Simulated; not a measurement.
# BO (doublet): from Hartree-Fock to the top rungs at distance B1–O2 = 1.077 Å, 6-31G, part 2 of 2

Gaussian basis; 6-31G, core rule «outside noble gas», up to 2 orbitals frozen.

### Step 14. CASSCF and MRCISD+Q, 9 electrons in 8 orbitals

Input file in.yaml:

```yaml
crystal:
  periodic: [false, false, false]
  atoms:
    - {symbol: B, position_ang: [0.000000, 0.000000, 0.000000]}
    - {symbol: O, position_ang: [0.000000, 0.000000, 1.077000]}
basis:
  gaussian: {orbitals: 6-31G}
magnetization: {spin_polarized: false, initial_magnetization: 1}
correlation: {method: fic_mrcisd_q, electrons: outside_noble_gas, active_space: {window: {electrons: 9, orbitals: 8}, shells: [{species: B, l: s, shell: 2}, {species: B, l: p, shell: 2}, {species: O, l: s, shell: 2}, {species: O, l: p, shell: 2}]}}
```

Started as:

```bash
> dft run in.yaml --threads 1 --pin off --events-out ev --progress --plain --max-ram 2393MiB
```

Output, shortened:

```text
Functional definition: HF
  name "HF"
  cite "Fock, Z. Phys. 61, 126 (1930) doi:10.1007/BF01340294"
  parent pbe
[...]
342 factors; integrals over basis functions are off by at most 1.1e-7 eV
[...]
mean field -2705.71542656 eV, -99.4332079261 hartree, gradient 9.6e-7 eV, S^2 0.750000; 3 other end points of the search recorded, 0 dependent functions left out
reference -2705.71542656 eV, -99.4332079261 hartree; 7, 6 occupied and 11, 12 virtual orbitals, 342 factors
state -2708.81977033 eV, -99.5472904555 hartree
contracted CI cycle   1: correlation 0.00000000 eV, 0.0000000000 hartree, residual 1.13e1 eV
contracted CI cycle   2: correlation -1.43801084 eV, -0.0528459238 hartree, residual 2.40e0 eV
contracted CI cycle   3: correlation -1.50394249 eV, -0.0552688672 hartree, residual 5.60e-1 eV
contracted CI cycle   4: correlation -1.50747102 eV, -0.0553985382 hartree, residual 1.31e-1 eV
contracted CI cycle   5: correlation -1.50766480 eV, -0.0554056593 hartree, residual 3.24e-2 eV
contracted CI cycle   6: correlation -1.50767625 eV, -0.0554060802 hartree, residual 8.58e-3 eV
contracted CI cycle   7: correlation -1.50767707 eV, -0.0554061102 hartree, residual 1.70e-3 eV
contracted CI cycle   8: correlation -1.50767710 eV, -0.0554061116 hartree, residual 3.70e-4 eV
state -2708.81977033 eV, -99.5472904555 hartree; corrected -2710.35946316 eV, -99.6038731233 hartree
Total energy: -2710.35946316 eV, -99.6038731233 hartree
Checks for a lower state left out: starts, orbital_swaps
```

It took 2.6 s on 1 thread of Arm Neoverse V1, shared host.

From the report: 1,000 determinants; active occupations 2.00, 1.98, 1.96, 1.96, 1.00, 0.04, 0.04, 0.01.

### Step 15. CASSCF and NEVPT2, 9 electrons in 8 orbitals

Input file in.yaml:

```yaml
crystal:
  periodic: [false, false, false]
  atoms:
    - {symbol: B, position_ang: [0.000000, 0.000000, 0.000000]}
    - {symbol: O, position_ang: [0.000000, 0.000000, 1.077000]}
basis:
  gaussian: {orbitals: 6-31G}
magnetization: {spin_polarized: false, initial_magnetization: 1}
correlation: {method: sc_nevpt2, electrons: outside_noble_gas, active_space: {window: {electrons: 9, orbitals: 8}, shells: [{species: B, l: s, shell: 2}, {species: B, l: p, shell: 2}, {species: O, l: s, shell: 2}, {species: O, l: p, shell: 2}]}}
```

Launched as before.

Output:

```text
Functional definition: HF
  name "HF"
  cite "Fock, Z. Phys. 61, 126 (1930) doi:10.1007/BF01340294"
  parent pbe
  exchange = exact_x
  correlation = 0
342 factors; integrals over basis functions are off by at most 1.1e-7 eV
mean field evaluation 1: about -2701.8812 eV, gradient 3.9e1 eV
mean field evaluation 2: about -2701.8893 eV, gradient 3.9e1 eV
mean field evaluation 4: about -2705.6355 eV, gradient 3.2e0 eV
mean field evaluation 8: about -2705.7154 eV, gradient 4.6e-4 eV
mean field evaluation 16: about -2701.3247 eV, gradient 1.8e-4 eV
mean field -2705.71542656 eV, -99.4332079261 hartree, gradient 9.6e-7 eV, S^2 0.750000; 3 other end points of the search recorded, 0 dependent functions left out
reference -2705.71542656 eV, -99.4332079261 hartree; 7, 6 occupied and 11, 12 virtual orbitals, 342 factors
state -2708.81977033 eV, -99.5472904555 hartree
state -2708.81977033 eV, -99.5472904555 hartree; corrected -2709.99583288 eV, -99.5905099573 hartree
Total energy: -2709.99583288 eV, -99.5905099573 hartree
Checks for a lower state left out: starts, orbital_swaps
```

Run time: 1.9 s. Hardware: 1 thread of Arm Neoverse V1, shared host.

From the report: 1,000 determinants; active occupations 2.00, 1.98, 1.96, 1.96, 1.00, 0.04, 0.04, 0.01.

### Step 16. Full CI

Input file in.yaml:

```yaml
crystal:
  periodic: [false, false, false]
  atoms:
    - {symbol: B, position_ang: [0.000000, 0.000000, 0.000000]}
    - {symbol: O, position_ang: [0.000000, 0.000000, 1.077000]}
basis:
  gaussian: {orbitals: 6-31G}
magnetization: {spin_polarized: false, initial_magnetization: 1}
correlation: {method: fci, electrons: outside_noble_gas}
```

Same command.

Output:

```text
Functional definition: HF
  name "HF"
  cite "Fock, Z. Phys. 61, 126 (1930) doi:10.1007/BF01340294"
  parent pbe
  exchange = exact_x
  correlation = 0
342 factors; integrals over basis functions are off by at most 1.1e-7 eV
mean field evaluation 1: about -2701.8812 eV, gradient 3.9e1 eV
mean field evaluation 2: about -2701.8893 eV, gradient 3.9e1 eV
mean field evaluation 4: about -2705.6355 eV, gradient 3.2e0 eV
mean field evaluation 8: about -2705.7154 eV, gradient 4.6e-4 eV
mean field evaluation 16: about -2701.3247 eV, gradient 1.8e-4 eV
mean field -2705.71542656 eV, -99.4332079261 hartree, gradient 9.6e-7 eV, S^2 0.750000; 3 other end points of the search recorded, 0 dependent functions left out
mean field evaluation 32: about -2705.7460 eV, gradient 1.5e0 eV
2 core orbitals not correlated: weight in the atoms' cores, before any rotation towards them, 1.000 or more for the frozen orbitals, at most 0.000 for the correlated occupied ones
reference -2705.71542656 eV, -99.4332079261 hartree; 5, 4 occupied and 11, 12 virtual orbitals, 342 factors
state -2710.38234411 eV, -99.6047139830 hartree
Total energy: -2710.38234411 eV, -99.6047139830 hartree
```

It took 17 s on 1 thread of Arm Neoverse V1, shared host; peak memory 0.26 GiB.

From the report: 1,989,600 determinants, symmetry A1.

### Step 17. How many determinants matter

Natural occupations of the FCI state about the gap (report; correlated orbitals 1 to 10): 1.988, 1.977, 1.944, 1.944, 0.998, 0.051, 0.051, 0.016, 0.012, 0.006. The count of effectively unpaired electrons, Σ n²(2 − n)², is 1.05; a single determinant of this spin has 1.

### Step 18. Misses and costs

The yardstick is full CI for this spin, exact in this basis with these frozen cores. Rows without a time come out of other runs: HF, MP2 and CCSD of CCSD(T), CCSDT of CCSDT(Q), CASSCF and MRCISD of the multireference runs.

Differences are taken before rounding.

```csv
method,energy from the lowest RHF (kcal/mol),from FCI (kcal/mol),time
RHF,0.00,+107.62,
UHF,-2.54,+105.08,
RMP2,-102.26,+5.36,
UMP2,-102.32,+5.31,
CISD,-98.95,+8.68,1.6 s
RCCSD,-104.11,+3.51,
UCCSD,-104.11,+3.52,
RCCSD(T),-107.00,+0.63,0.42 s
UCCSD(T),-106.93,+0.69,0.42 s
BCCD(T),-107.00,+0.62,0.51 s
RCCSDT,-107.35,+0.27,
UCCSDT,-107.34,+0.28,
CISDTQ,-107.25,+0.37,2.7 s
RCCSDT(Q),-107.63,-0.01,3.1 s
UCCSDT(Q),-107.69,-0.07,2.7 s
RCCSDTQ,-107.61,+0.01,25 s
UCCSDTQ,-107.61,+0.01,26 s
CASSCF pair,-14.49,+93.13,
NEVPT2 pair,-104.40,+3.22,0.24 s
MRCISD pair,-100.68,+6.94,
MRCISD+Q pair,-105.79,+1.83,0.51 s
CASSCF valence,-71.59,+36.03,
NEVPT2 valence,-98.71,+8.91,1.9 s
MRCISD valence,-106.36,+1.27,
MRCISD+Q valence,-107.09,+0.53,2.6 s
FCI,-107.62,0,17 s
```

Among the levels timed on like hardware and quicker than the yardstick, those that no quicker one beats, quickest first: NEVPT2 pair (0.24 s, +3.22 kcal/mol); RCCSD(T) (0.42 s, +0.63 kcal/mol); BCCD(T) (0.51 s, +0.62 kcal/mol); MRCISD+Q valence (2.6 s, +0.53 kcal/mol); CISDTQ (2.7 s, +0.37 kcal/mol); UCCSDT(Q) (2.7 s, -0.07 kcal/mol); RCCSDT(Q) (3.1 s, -0.01 kcal/mol).

### Step 19. Summary of results

The summary covers parts 1 to 2.

| quantity | value |
| --- | --- |
| FCI below the RHF energy | -4.6669 eV |
| RMP2 from FCI | +5.36 kcal/mol |
| UMP2 from FCI | +5.31 kcal/mol |
| RCCSD from FCI | +3.51 kcal/mol |
| RCCSD(T) from FCI | +0.63 kcal/mol |
| UCCSD(T) from FCI | +0.69 kcal/mol |
| RCCSDT(Q) from FCI | -0.01 kcal/mol |
| UCCSDT(Q) from FCI | -0.07 kcal/mol |
| NEVPT2 pair from FCI | +3.22 kcal/mol |
| MRCISD+Q pair from FCI | +1.83 kcal/mol |
| NEVPT2 valence from FCI | +8.91 kcal/mol |
| levels within 1 kcal/mol (43 meV) | RCCSD(T), UCCSD(T), BCCD(T), RCCSDT, UCCSDT, CISDTQ, RCCSDT(Q), UCCSDT(Q), RCCSDTQ, UCCSDTQ, MRCISD+Q valence |
| T1 diagnostic | 0.028 |
| effectively unpaired electrons | 1.05 |

RCCSD(T) misses by +0.63 kcal/mol, 0.6 % of the correlation energy. One determinant dominates. Of the multireference levels listed MRCISD+Q valence comes nearest in total energy (+0.53 kcal/mol), which doesn't show that its space is the better one. These misses are within one basis, not against nature; the frozen cores of restricted and unrestricted runs differ, which can shift their rows.

For cost: RCCSDT(Q) gets within 0.01 kcal/mol in 3.1 s, where FCI took 17 s; the quickest level in the cost chart, NEVPT2 pair, takes 0.24 s and misses by 3.22 kcal/mol.
